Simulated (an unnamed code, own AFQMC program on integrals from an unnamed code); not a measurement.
# P₃H (singlet): quantum Monte Carlo beside coupled cluster, cc-pVDZ

How near does AFQMC come to the top of the ladder for P₃H (singlet)?

Computed with the unnamed code, Gaussian basis, and an in-house AFQMC program on its integrals; all values are calculated. Level: cc-pVDZ, frozen cores.

The runs, in order: PBE (unrestricted); r2SCAN (unrestricted); PBE0 (unrestricted); B3LYP (unrestricted); wB97M-V (unrestricted); B2PLYP (unrestricted); CCSD(T) on RHF; CCSDT(Q) on RHF; CCSD(T) on RHF; MP2 on RHF; Phaseless AFQMC, CISD trial on RHF; Phaseless AFQMC, single-determinant trial on RHF; UHF; CCSD(T) on UHF; CCSDT(Q) on UHF; Phaseless AFQMC, CISD trial on UHF; Phaseless AFQMC, single-determinant trial on UHF; Free-projection AFQMC, CISD trial on UHF.

2 further runs of the same task are left out: 2 that didn't finish.

## 1. What is computed

The geometry is a PBE0/def2-TZVP stationary point (not a proven minimum).

4 atoms, charge 0, spin multiplicity 1.

Atoms are counted from 1 here; the program's logs count them from 0.

Bond lengths: P1–P2 1.893 Å, P2–P3 2.027 Å, P3–H4 1.427 Å. Angles: P1–P2–P3 171.7°, P2–P3–H4 88.2°.

## 2. PBE (unrestricted)

File in.yaml:

```yaml
crystal:
  periodic: [false, false, false]
  atoms:
    - {symbol: P, position_ang: [0.000006, -0.336513, 2.449648]}
    - {symbol: P, position_ang: [-0.000047, -0.237169, 0.558764]}
    - {symbol: P, position_ang: [0.000001, -0.425129, -1.459810]}
    - {symbol: H, position_ang: [0.000040, 0.998811, -1.548602]}
basis:
  gaussian: {orbitals: cc-pVDZ}
magnetization: {spin_polarized: true, initial_magnetization: 0}
hamiltonian: {xc: {name: PBE}}
output: {orbitals: {seedname: orbitals}}
```

Launch:

```console
$ dft run in.yaml --threads 1 --pin off --events-out ev --progress --plain --max-ram 1843MiB
```

The log of the run:

```text
Functional definition: PBE
  name "PBE"
  cite "Perdew, Burke & Ernzerhof, Phys. Rev. Lett. 77, 3865 (1996) doi:10.1103/PhysRevLett.77.3865"
  parent pbe
  parameter kappa = 0.804
  parameter beta = 0.06672455060314922
  exchange = pbe_x(kappa = kappa, mu = beta*pi^2/3)
  correlation = pbe_c(beta = beta)
623 factors; integrals over basis functions are off by at most 1.4e-3 eV
mean field evaluation 1: about -27867.5082 eV, gradient 1.0e1 eV
mean field evaluation 2: about -27866.9134 eV, gradient 1.3e1 eV
mean field evaluation 4: about -27868.3239 eV, gradient 1.4e0 eV
mean field evaluation 8: about -27868.3364 eV, gradient 3.2e-2 eV
mean field evaluation 16: about -27865.8779 eV, gradient 7.8e0 eV
mean field -27868.33638828 eV, -1024.1424724324 hartree, gradient 2.7e-5 eV, S^2 0.000000; 1 other end points of the search recorded, 0 dependent functions left out
reference -27868.33641673 eV, -1024.1424734780 hartree; 23, 23 occupied and 36, 36 virtual orbitals, 623 factors
Total energy: -27868.33641673 eV, -1024.1424734780 hartree
```

Wall time 2.3 s (1 thread of Arm Neoverse V1, shared host).

From the report: ⟨S²⟩ of the determinant 0.000 (pure singlet: 0.00).

## 3. r2SCAN (unrestricted)

in.yaml, as its differences from that of step 2:

```diff
@@ -10,3 +10,2 @@
 magnetization: {spin_polarized: true, initial_magnetization: 0}
-hamiltonian: {xc: {name: PBE}}
-output: {orbitals: {seedname: orbitals}}
+hamiltonian: {xc: {name: r2SCAN}}
```

Launched as before.

The log of the run:

```text
Functional definition: r2SCAN
  name "r2SCAN"
  cite "Furness, Kaplan, Ning, Perdew & Sun, J. Phys. Chem. Lett. 11, 8208 (2020) doi:10.1021/acs.jpclett.0c02405"
  cite "Furness, Kaplan, Ning, Perdew & Sun, J. Phys. Chem. Lett. 11, 9248 (2020) doi:10.1021/acs.jpclett.0c03077"
  parent r2scan
  parameter k0 = 0.174
  parameter k1 = 0.065
  parameter a1 = 4.9479
  exchange = r2scan_x(k0 = k0, k1 = k1, a1 = a1)
  correlation = r2scan_c
623 factors; integrals over basis functions are off by at most 1.4e-3 eV
mean field evaluation 1: about -27878.3545 eV, gradient 8.6e0 eV
mean field evaluation 2: about -27878.1987 eV, gradient 9.3e0 eV
mean field evaluation 4: about -27878.9230 eV, gradient 1.3e0 eV
mean field evaluation 8: about -27878.9314 eV, gradient 2.6e-2 eV
mean field evaluation 16: about -27878.7341 eV, gradient 1.4e0 eV
mean field -27878.93142191 eV, -1024.5318327368 hartree, gradient 7.9e-5 eV, S^2 0.000000; 1 other end points of the search recorded, 0 dependent functions left out
reference -27878.93143017 eV, -1024.5318330402 hartree; 23, 23 occupied and 36, 36 virtual orbitals, 623 factors
Total energy: -27878.93143017 eV, -1024.5318330402 hartree
```

Run time: 4.8 s. Hardware: 1 thread of Arm Neoverse V1, shared host.

From the report: ⟨S²⟩ of the determinant 0.000 (pure singlet: 0.00).

## 4. PBE0 (unrestricted)

in.yaml, as its differences from that of step 3:

```diff
@@ -10,2 +10,3 @@
 magnetization: {spin_polarized: true, initial_magnetization: 0}
-hamiltonian: {xc: {name: r2SCAN}}
+hamiltonian: {xc: {name: PBE0}}
+output: {orbitals: {seedname: orbitals}}
```

Same command.

The log of the run:

```text
Functional definition: PBE0
  name "PBE0"
  cite "Adamo & Barone, J. Chem. Phys. 110, 6158 (1999) doi:10.1063/1.478522"
  cite "Perdew, Burke & Ernzerhof, Phys. Rev. Lett. 77, 3865 (1996) doi:10.1103/PhysRevLett.77.3865"
  parent pbe
  parameter a = 0.25
  parameter kappa = 0.804
  parameter beta = 0.06672455060314922
  exchange = (1 - a)*pbe_x(kappa = kappa, mu = beta*pi^2/3) + a*exact_x
  correlation = pbe_c(beta = beta)
623 factors; integrals over basis functions are off by at most 1.4e-3 eV
mean field evaluation 1: about -27869.8741 eV, gradient 6.9e0 eV
mean field evaluation 2: about -27870.0092 eV, gradient 5.4e0 eV
mean field evaluation 4: about -27870.2196 eV, gradient 8.9e-1 eV
mean field evaluation 8: about -27870.3751 eV, gradient 9.4e-2 eV
mean field evaluation 16: about -27870.3752 eV, gradient 5.6e-5 eV
mean field -27870.37518482 eV, -1024.2173968233 hartree, gradient 5.6e-5 eV, S^2 0.000000; 2 other end points of the search recorded, 0 dependent functions left out
reference -27870.37520613 eV, -1024.2173976065 hartree; 23, 23 occupied and 36, 36 virtual orbitals, 623 factors
Total energy: -27870.37520613 eV, -1024.2173976065 hartree
```

Run time: 3.1 s. Hardware: 1 thread of Arm Neoverse V1, shared host.

From the report: ⟨S²⟩ of the determinant 0.000 (pure singlet: 0.00).

## 5. B3LYP (unrestricted)

in.yaml, as its differences from that of step 4:

```diff
@@ -10,3 +10,2 @@
 magnetization: {spin_polarized: true, initial_magnetization: 0}
-hamiltonian: {xc: {name: PBE0}}
-output: {orbitals: {seedname: orbitals}}
+hamiltonian: {xc: {name: B3LYP}}
```

Same command.

The log of the run, shortened:

```text
Functional definition: B3LYP
  name "B3LYP"
  cite "Stephens, Devlin, Chabalowski & Frisch, J. Phys. Chem. 98, 11623 (1994) doi:10.1021/j100096a001"
  cite "Becke, Phys. Rev. A 38, 3098 (1988) doi:10.1103/PhysRevA.38.3098"
  cite "Lee, Yang & Parr, Phys. Rev. B 37, 785 (1988) doi:10.1103/PhysRevB.37.785"
  cite "Vosko, Wilk & Nusair, Can. J. Phys. 58, 1200 (1980) doi:10.1139/p80-159"
[...]
623 factors; integrals over basis functions are off by at most 1.4e-3 eV
[...]
mean field -27882.27038363 eV, -1024.6545373167 hartree, gradient 6.5e-5 eV, S^2 0.000000; 2 other end points of the search recorded, 0 dependent functions left out
reference -27882.27060463 eV, -1024.6545454384 hartree; 23, 23 occupied and 36, 36 virtual orbitals, 623 factors
Total energy: -27882.27060463 eV, -1024.6545454384 hartree
```

It took 2.7 s on 1 thread of Arm Neoverse V1, shared host.

From the report: ⟨S²⟩ of the determinant 0.000 (pure singlet: 0.00).

## 6. wB97M-V (unrestricted)

in.yaml, as its differences from that of step 5:

```diff
@@ -10,2 +10,3 @@
 magnetization: {spin_polarized: true, initial_magnetization: 0}
-hamiltonian: {xc: {name: B3LYP}}
+hamiltonian: {xc: {name: wB97M-V}}
+output: {orbitals: {seedname: orbitals}}
```

Launched as before.

The log of the run, shortened:

```text
Functional definition: wB97M-V
  name "wB97M-V"
  cite "Mardirossian & Head-Gordon, J. Chem. Phys. 144, 214110 (2016) doi:10.1063/1.4952647"
  cite "Becke, J. Chem. Phys. 107, 8554 (1997) doi:10.1063/1.475007"
  cite "Vydrov & Van Voorhis, J. Chem. Phys. 133, 244103 (2010) doi:10.1063/1.3521275"
  # Of w^i u^j: cxij and so on, Table III.
[...]
  gx(w, u) = 1 - cx + cx01*u + cx10*w
  gss(w, u) = css00 + css04*u^4 + css10*w + css20*w^2 + css43*w^4*u^3
  gos(w, u) = cos00 + cos10*w + (cos20 + cos21*u)*w^2 + (cos60 + cos61*u)*w^6
[...]
      + integral(e_c_pw_mod_opposite_spin*gos(b97_w_opposite, b97_u_opposite)) + vv10(b, c)
623 factors; integrals over basis functions are off by at most 1.4e-3 eV
175 factors; integrals over basis functions are off by at most 1.0e-5 eV
[...]
mean field -27879.10782133 eV, -1024.5383152959 hartree, gradient 3.0e-5 eV, S^2 0.000000; 2 other end points of the search recorded, 0 dependent functions left out
reference -27879.10785355 eV, -1024.5383164801 hartree; 23, 23 occupied and 36, 36 virtual orbitals, 623 factors
Total energy: -27879.10785355 eV, -1024.5383164801 hartree
```

Run time: 13 s. Hardware: 1 thread of Arm Neoverse V1, shared host; peak memory 0.25 GiB.

From the report: ⟨S²⟩ of the determinant 0.000 (pure singlet: 0.00).

## 7. B2PLYP (unrestricted)

in.yaml, as its differences from that of step 6:

```diff
@@ -10,3 +10,3 @@
 magnetization: {spin_polarized: true, initial_magnetization: 0}
-hamiltonian: {xc: {name: wB97M-V}}
-output: {orbitals: {seedname: orbitals}}
+hamiltonian: {xc: {name: B2PLYP}}
+correlation: {electrons: outside_noble_gas}
```

Same command.

The log of the run, shortened:

```text
Functional definition: B2PLYP
  name "B2PLYP"
  cite "Grimme, J. Chem. Phys. 124, 034108 (2006) doi:10.1063/1.2148954"
  cite "Becke, Phys. Rev. A 38, 3098 (1988) doi:10.1103/PhysRevA.38.3098"
  cite "Lee, Yang & Parr, Phys. Rev. B 37, 785 (1988) doi:10.1103/PhysRevB.37.785"
[...]
623 factors; integrals over basis functions are off by at most 1.4e-3 eV
[...]
mean field -27866.73471753 eV, -1024.0836121179 hartree, gradient 1.6e-6 eV, S^2 0.000000; 6 other end points of the search recorded, 0 dependent functions left out
15 core orbitals not correlated: weight in the atoms' cores, before any rotation towards them, 1.000 or more for the frozen orbitals, at most 0.000 for the correlated occupied ones
reference -27866.73485814 eV, -1024.0836172853 hartree; 8, 8 occupied and 36, 36 virtual orbitals, 623 factors
second order -12.73060864 eV of doubles, -0.00000000 eV of singles
Total energy: -27870.17212247 eV, -1024.2099344196 hartree
```

It took 6.5 s on 1 thread of Arm Neoverse V1, shared host.

From the report: ⟨S²⟩ of the determinant 0.000 (pure singlet: 0.00).

## 8. CCSD(T) on RHF

in.yaml, as its differences from that of step 7:

```diff
@@ -9,4 +9,3 @@
   gaussian: {orbitals: cc-pVDZ}
-magnetization: {spin_polarized: true, initial_magnetization: 0}
-hamiltonian: {xc: {name: B2PLYP}}
-correlation: {electrons: outside_noble_gas}
+magnetization: {spin_polarized: false}
+correlation: {method: ccsd_t, electrons: outside_noble_gas, hamiltonian_folder: ham}
```

Launched as before.

The log of the run, shortened:

```text
Functional definition: HF
  name "HF"
  cite "Fock, Z. Phys. 61, 126 (1930) doi:10.1007/BF01340294"
  parent pbe
[...]
623 factors; integrals over basis functions are off by at most 1.4e-3 eV
[...]
mean field -27829.71727938 eV, -1022.7232463572 hartree, gradient 1.5e-6 eV, S^2 0.000000; 0 other end points of the search recorded, 0 dependent functions left out; unrestricted orbitals would lower it
15 core orbitals not correlated: weight in the atoms' cores, before any rotation towards them, 1.000 or more for the frozen orbitals, at most 0.000 for the correlated occupied ones
reference -27829.71727938 eV, -1022.7232463572 hartree; 8, 8 occupied and 36, 36 virtual orbitals, 623 factors
second order -9.66411631 eV of doubles, -0.00000000 eV of singles
cycle   1  -9.90427053 eV  change   -2.4e-1 eV  update   1.2e-1
[...]
cycle  12  -10.41974250 eV  change   -4.3e-7 eV  update   8.8e-6
perturbative correction -0.61956512 eV, -0.0227685984 hartree
Total energy: -27840.75658700 eV, -1023.1289334298 hartree
```

Wall time 1.5 s (1 thread of Arm Neoverse V1, shared host).

From the report: correlation -11.0393 eV; T1 0.023; largest double amplitude 0.11.

This run also writes the integrals to the folder ham.

## 9. CCSDT(Q) on RHF

in.yaml, as its differences from that of step 8:

```diff
@@ -10,2 +10,2 @@
 magnetization: {spin_polarized: false}
-correlation: {method: ccsd_t, electrons: outside_noble_gas, hamiltonian_folder: ham}
+correlation: {method: ccsdt_q, electrons: outside_noble_gas}
```

Same command.

The log of the run, shortened:

```text
Functional definition: HF
  name "HF"
  cite "Fock, Z. Phys. 61, 126 (1930) doi:10.1007/BF01340294"
  parent pbe
[...]
1112 factors; integrals over basis functions are off by at most 1.9e-7 eV
[...]
mean field -27829.71736468 eV, -1022.7232494922 hartree, gradient 1.4e-6 eV, S^2 0.000000; 0 other end points of the search recorded, 0 dependent functions left out; unrestricted orbitals would lower it
15 core orbitals not correlated: weight in the atoms' cores, before any rotation towards them, 1.000 or more for the frozen orbitals, at most 0.000 for the correlated occupied ones
reference -27829.71736468 eV, -1022.7232494922 hartree; 8, 8 occupied and 36, 36 virtual orbitals, 1112 factors
second order -9.66415351 eV of doubles, -0.00000000 eV of singles
cycle   1  -9.90427997 eV  change   -2.4e-1 eV  update   1.5e-1
[...]
cycle  17  -11.06679276 eV  change   -1.1e-6 eV  update   1.5e-6
perturbative correction -0.07539947 eV, -0.0027708793 hartree
Total energy: -27840.85955691 eV, -1023.1327175041 hartree
```

Wall time 49 s (1 thread of Arm Neoverse V1, shared host); peak memory 0.51 GiB.

From the report: correlation -11.1422 eV; T1 0.025; largest double amplitude 0.15.

## 10. CCSD(T) on RHF

in.yaml, as its differences from that of step 9:

```diff
@@ -8,4 +8,4 @@
 basis:
-  gaussian: {orbitals: cc-pVDZ}
+  gaussian: {orbitals: def2-TZVPP}
 magnetization: {spin_polarized: false}
-correlation: {method: ccsdt_q, electrons: outside_noble_gas}
+correlation: {method: ccsd_t, electrons: outside_noble_gas}
```

Launched as before.

The log of the run, shortened:

```text
Functional definition: HF
  name "HF"
  cite "Fock, Z. Phys. 61, 126 (1930) doi:10.1007/BF01340294"
  parent pbe
[...]
823 factors; integrals over basis functions are off by at most 1.0e-3 eV
[...]
mean field -27830.55038650 eV, -1022.7538624792 hartree, gradient 2.1e-6 eV, S^2 0.000000; 0 other end points of the search recorded, 0 dependent functions left out; unrestricted orbitals would lower it
15 core orbitals not correlated: weight in the atoms' cores, before any rotation towards them, 1.000 or more for the frozen orbitals, at most 0.000 for the correlated occupied ones
reference -27830.55038650 eV, -1022.7538624792 hartree; 8, 8 occupied and 117, 117 virtual orbitals, 823 factors
second order -12.07095770 eV of doubles, -0.00000000 eV of singles
cycle   1  -12.19325096 eV  change   -1.2e-1 eV  update   1.3e-1
[...]
cycle  13  -12.77147561 eV  change   -9.4e-6 eV  update   4.3e-6
perturbative correction -0.94171055 eV, -0.0346072244 hartree
Total energy: -27844.26357266 eV, -1023.2578127755 hartree
```

Run time: 17 s. Hardware: 1 thread of Arm Neoverse V1, shared host; peak memory 0.65 GiB.

From the report: correlation -13.7132 eV; T1 0.023; largest double amplitude 0.10.

## 11. MP2 on RHF

in.yaml, as its differences from that of step 10:

```diff
@@ -8,4 +8,4 @@
 basis:
-  gaussian: {orbitals: def2-TZVPP}
+  gaussian: {orbitals: "def2-QZVPP.json"}
 magnetization: {spin_polarized: false}
-correlation: {method: ccsd_t, electrons: outside_noble_gas}
+correlation: {method: mp2, electrons: outside_noble_gas}
```

Launched as before.

The log of the run:

```text
Functional definition: HF
  name "HF"
  cite "Fock, Z. Phys. 61, 126 (1930) doi:10.1007/BF01340294"
  parent pbe
  exchange = exact_x
  correlation = 0
1424 factors; integrals over basis functions are off by at most 1.0e-3 eV
mean field evaluation 1: about -27830.2666 eV, gradient 1.2e1 eV
mean field evaluation 2: about -27830.4996 eV, gradient 1.2e1 eV
mean field evaluation 4: about -27831.2745 eV, gradient 3.2e0 eV
mean field evaluation 8: about -27831.3281 eV, gradient 4.3e-1 eV
mean field evaluation 16: about -27831.3324 eV, gradient 3.0e-6 eV
mean field -27831.33236308 eV, -1022.7825995885 hartree, gradient 3.0e-6 eV, S^2 0.000000; 0 other end points of the search recorded, 0 dependent functions left out; unrestricted orbitals would lower it
15 core orbitals not correlated: weight in the atoms' cores, before any rotation towards them, 1.000 or more for the frozen orbitals, at most 0.000 for the correlated occupied ones
reference -27831.33236308 eV, -1022.7825995885 hartree; 8, 8 occupied and 217, 217 virtual orbitals, 1424 factors
second order -13.01041944 eV of doubles, -0.00000000 eV of singles
Total energy: -27844.34278252 eV, -1023.2607236842 hartree
```

Run time: 14 s. Hardware: 1 thread of Arm Neoverse V1, shared host; peak memory 0.55 GiB.

## 12. Phaseless AFQMC, CISD trial on RHF

It reads the integrals that the CCSD(T) run on this determinant wrote.

Launch:

```console
$ afqmc ham --method phaseless --trial cisd --walkers 60 --populations 1 --least-time 40 --time-step 0.005 --steps-per-block 50 --equilibration-blocks 28 --max-blocks 300 --target-error 0.00048 --factor-cut 1e-05 --seed 2897 --release-times 0.24,0.51,0.99,1.62,2.4 --release-step 0.03 --release-every 4 --taylor-order 6
```

The log of the run:

```text
orbitals 44  electrons 8 8  factors 344 of 623
reference energy -1022.72324636 Eh
CCSD correlation -0.38291855 Eh in 13 cycles, weight of the determinant in the CISD state 0.7819
energy of the start -1023.106165 Eh
 block  time / (1/Eh)  mean weight  energy / Eh
     1     0.250  0.9961  -1023.093743
     2     0.500  0.9994  -1023.095830
     3     0.750  1.0023  -1023.103199
     4     1.000  1.0002  -1023.111428
     5     1.250  0.9966  -1023.115264
     6     1.500  0.9978  -1023.112382
     7     1.750  1.0004  -1023.114066
     8     2.000  1.0011  -1023.120240
     9     2.250  0.9991  -1023.113553
    10     2.500  0.9997  -1023.118036
    17     4.250  1.0040  -1023.123446
    25     6.250  1.0019  -1023.148346
    33     8.250  1.0005  -1023.112936
    41    10.250  1.0000  -1023.120627
    49    12.250  1.0031  -1023.117976
    57    14.250  1.0010  -1023.123424
    65    16.250  0.9978  -1023.118640
    73    18.250  0.9995  -1023.172317
    81    20.250  1.0020  -1023.137486
    89    22.250  0.9991  -1023.129260
    97    24.250  0.9999  -1023.121296
   105    26.250  0.9995  -1023.134697
   113    28.250  1.0002  -1023.126781
   121    30.250  1.0008  -1023.121584
   129    32.250  0.9995  -1023.128378
   137    34.250  1.0018  -1023.123248
   145    36.250  1.0022  -1023.115908
   153    38.250  0.9994  -1023.131187
   161    40.250  0.9998  -1023.126291
   169    42.250  0.9995  -1023.136374
   177    44.250  0.9993  -1023.122465
   185    46.250  1.0000  -1023.137216
   193    48.250  1.0035  -1023.124963
   201    50.250  0.9995  -1023.144207
   209    52.250  1.0000  -1023.138182
   217    54.250  1.0001  -1023.127092
   225    56.250  1.0017  -1023.130327
   233    58.250  1.0003  -1023.133265
   241    60.250  1.0019  -1023.133434
   249    62.250  1.0023  -1023.162736
   257    64.250  0.9983  -1023.131599
   265    66.250  1.0023  -1023.128997
   273    68.250  0.9999  -1023.144871
   281    70.250  1.0024  -1023.117854
   289    72.250  1.0028  -1023.141073
   297    74.250  0.9996  -1023.136310
   305    76.250  1.0001  -1023.127846
   313    78.250  0.9998  -1023.125521
   321    80.250  1.0024  -1023.134129
blocks merged  error / Eh  count
     1  0.000620  300
     2  0.000797  150
     4  0.000968  75
     8  0.001143  37
    16  0.001141  18
    32  0.001214  9
released: time / (1/Eh)  energy / Eh  error  mean overlap
  0.24  -1023.130088  0.001313  0.9972
  0.51  -1023.131438  0.001133  0.9884
  0.99  -1023.133815  0.001517  0.9653
  1.62  -1023.134920  0.001550  0.9522
  2.40  -1023.134375  0.001708  0.9328
energy -1023.130426 +/- 0.001143 Eh
```

Hardware: 1 thread of Arm Neoverse V1, shared host.

Energy -27840.7972 ± 0.0311 eV. Caveats: constraint bias not in the error; error above the target.

(Part 1 of 2 ends here.)
